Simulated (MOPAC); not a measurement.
Input file for MOPAC: PM6 on C3H6 (SMILES C=CC), a point of a bond scan (R = 1.313 Å).

```
PM6 1SCF PRECISE CHARGE=0 THREADS=1
C3H6

C      1.24573912 1     0.07050533 1    -0.34899722 1
C      0.18042594 1    -0.14572451 1     0.41167874 1
C     -1.23906638 1     0.05241166 1    -0.01610305 1
H      1.15026196 1     0.41909480 1    -1.37155514 1
H      2.25010918 1    -0.09216646 1     0.02031564 1
H      0.32690939 1    -0.49504454 1     1.43066972 1
H     -1.84408658 1     0.92776972 1     0.75259738 1
H     -1.30037968 1     0.40264128 1    -1.04736228 1
H     -1.80624305 1    -0.87955666 1     0.06398058 1
```

It printed:

```
*******************************************************************************
 **                                                                           **
 **                              MOPAC v23.2.5                                **
 **                                                                           **
 *******************************************************************************
 ** MOPAC's Digital Object Identifier: https://doi.org/10.5281/zenodo.6511958 **
 **                                                                           **
 ** Please cite the open-source release paper for use of this MOPAC version:  **
 ** J. E. Moussa and J. J. P. Stewart (2026)                                  **
 ** MOPAC: An open-source semiempirical molecular orbital program             **
 ** J. Open Source Softw., 11(119), 8025, https://doi.org/10.21105/joss.08025 **
 *******************************************************************************

                              PM6 CALCULATION RESULTS

 *******************************************************************************
 *  PM6        - The PM6 Hamiltonian to be used
 *
 *
 *
 *                 CHARGE ON SYSTEM = 0
 *
 *
 *
 *  PRECISE    - TIGHTER CRITERIA TO BE USED
 *  1SCF       - DO 1 SCF AND THEN STOP
 *  THREADS=1  - MULTI-THREADING NOT USED
 *  T=         - A TIME OF 172800.0 SECONDS REQUESTED
 *  DUMP=N     - RESTART FILE WRITTEN EVERY 7200.0 SECONDS REQUESTED
 *******************************************************************************
PM6 1SCF PRECISE CHARGE=0 THREADS=1
 C3H6

   ATOM   CHEMICAL          X               Y               Z
  NUMBER   SYMBOL      (ANGSTROMS)     (ANGSTROMS)     (ANGSTROMS)

     1       C          1.24573912  *   0.07050533  *  -0.34899722  *
     2       C          0.18042594  *  -0.14572451  *   0.41167874  *
     3       C         -1.23906638  *   0.05241166  *  -0.01610305  *
     4       H          1.15026196  *   0.41909480  *  -1.37155514  *
     5       H          2.25010918  *  -0.09216646  *   0.02031564  *
     6       H          0.32690939  *  -0.49504454  *   1.43066972  *
     7       H         -1.84408658  *   0.92776972  *   0.75259738  *
     8       H         -1.30037968  *   0.40264128  *  -1.04736228  *
     9       H         -1.80624305  *  -0.87955666  *   0.06398058  *



          CARTESIAN COORDINATES

    NO.       ATOM           X           Y           Z

     1         C          1.2457      0.0705     -0.3490
     2         C          0.1804     -0.1457      0.4117
     3         C         -1.2391      0.0524     -0.0161
     4         H          1.1503      0.4191     -1.3716
     5         H          2.2501     -0.0922      0.0203
     6         H          0.3269     -0.4950      1.4307
     7         H         -1.8441      0.9278      0.7526
     8         H         -1.3004      0.4026     -1.0474
     9         H         -1.8062     -0.8796      0.0640

 General Reference for PM6:
 "Optimization of Parameters for Semiempirical Methods V: Modification of NDDO Approximations
 and Application to 70 Elements", J. J. P. Stewart, J. Mol. Mod., 13, 1173-1213 (2007)
 URL: https://link.springer.com/article/10.1007/s00894-007-0233-4

           Empirical Formula: C3 H6  =     9 atoms



      MOLECULAR POINT GROUP   :   Cs


      RHF CALCULATION, NO. OF DOUBLY OCCUPIED LEVELS = 9


 -------------------------------------------------------------------------------
 PM6 1SCF PRECISE CHARGE=0 THREADS=1
 C3H6



     1SCF WAS SPECIFIED, SO BFGS WAS NOT USED
     SCF FIELD WAS ACHIEVED


                              PM6 CALCULATION
                                                       MOPAC v23.2.5 Linux




          FINAL HEAT OF FORMATION =         17.45504 KCAL/MOL =      73.03191 KJ/MOL


          COSMO AREA              =         92.85 SQUARE ANGSTROMS
          COSMO VOLUME            =         74.90 CUBIC ANGSTROMS

          IONIZATION POTENTIAL    =          9.964363 EV
          HOMO LUMO ENERGIES (EV) =         -9.964  1.376
          NO. OF FILLED LEVELS    =          9
          MOLECULAR WEIGHT        =         42.0804         POINT GROUP:  Cs

          MOLECULAR DIMENSIONS (Angstroms)

            Atom       Atom       Distance
            H     7    H     5     4.28240
            H     4    H     6     2.87514
            H     7    H     9     1.84102


          SCF CALCULATIONS        =          1





   ATOM   CHEMICAL          X               Y               Z
  NUMBER   SYMBOL      (ANGSTROMS)     (ANGSTROMS)     (ANGSTROMS)

     1       C          1.24573912  *   0.07050533  *  -0.34899722  *
     2       C          0.18042594  *  -0.14572451  *   0.41167874  *
     3       C         -1.23906638  *   0.05241166  *  -0.01610305  *
     4       H          1.15026196  *   0.41909480  *  -1.37155514  *
     5       H          2.25010918  *  -0.09216646  *   0.02031564  *
     6       H          0.32690939  *  -0.49504454  *   1.43066972  *
     7       H         -1.84408658  *   0.92776972  *   0.75259738  *
     8       H         -1.30037968  *   0.40264128  *  -1.04736228  *
     9       H         -1.80624305  *  -0.87955666  *   0.06398058  *

                             CARTESIAN COORDINATES

   1    C        1.245739120     0.070505330    -0.348997220
   2    C        0.180425940    -0.145724510     0.411678740
   3    C       -1.239066380     0.052411660    -0.016103050
   4    H        1.150261960     0.419094800    -1.371555140
   5    H        2.250109180    -0.092166460     0.020315640
   6    H        0.326909390    -0.495044540     1.430669720
   7    H       -1.844086580     0.927769720     0.752597380
   8    H       -1.300379680     0.402641280    -1.047362280
   9    H       -1.806243050    -0.879556660     0.063980580


           Empirical Formula: C3 H6  =     9 atoms



      MOLECULAR POINT GROUP   :   Cs


                  EIGENVALUES
 -27.47293 -23.64342 -19.29674 -15.85639 -14.26846 -13.67566 -12.51749 -11.89338
  -9.96436   1.37559   4.31081   4.55389   5.55794   6.02744   6.19508   6.43118
   6.73104   6.75169


              NET ATOMIC CHARGES AND DIPOLE CONTRIBUTIONS

  ATOM NO.   TYPE          CHARGE      No. of ELECS.   s-Pop       p-Pop
    1          C          -0.395072        4.3951     1.11991     3.27516
    2          C          -0.040147        4.0401     1.10234     2.93781
    3          C          -0.477180        4.4772     1.10489     3.37229
    4          H           0.154484        0.8455     0.84552
    5          H           0.153180        0.8468     0.84682
    6          H           0.122788        0.8772     0.87721
    7          H           0.174283        0.8257     0.82572
    8          H           0.153532        0.8465     0.84647
    9          H           0.154134        0.8459     0.84587
 DIPOLE           X         Y         Z       TOTAL
 POINT-CHG.    -0.697     0.148     0.366     0.801
 HYBRID        -0.028    -0.036    -0.076     0.088
 SUM           -0.725     0.112     0.290     0.789


          ATOMIC ORBITAL ELECTRON POPULATIONS

     Atom    s        px        py        pz
    1  C   1.11991   1.07717   1.08651   1.11148
    2  C   1.10234   0.94787   0.95060   1.03934
    3  C   1.10489   1.05145   1.16141   1.15943
    4  H   0.84552
    5  H   0.84682
    6  H   0.87721
    7  H   0.82572
    8  H   0.84647
    9  H   0.84587

 **********************
 *                    *
 * JOB ENDED NORMALLY *
 *                    *
 **********************




 == MOPAC DONE ==
```

The run finished.

Cost: very roughly 0.03 core-seconds.
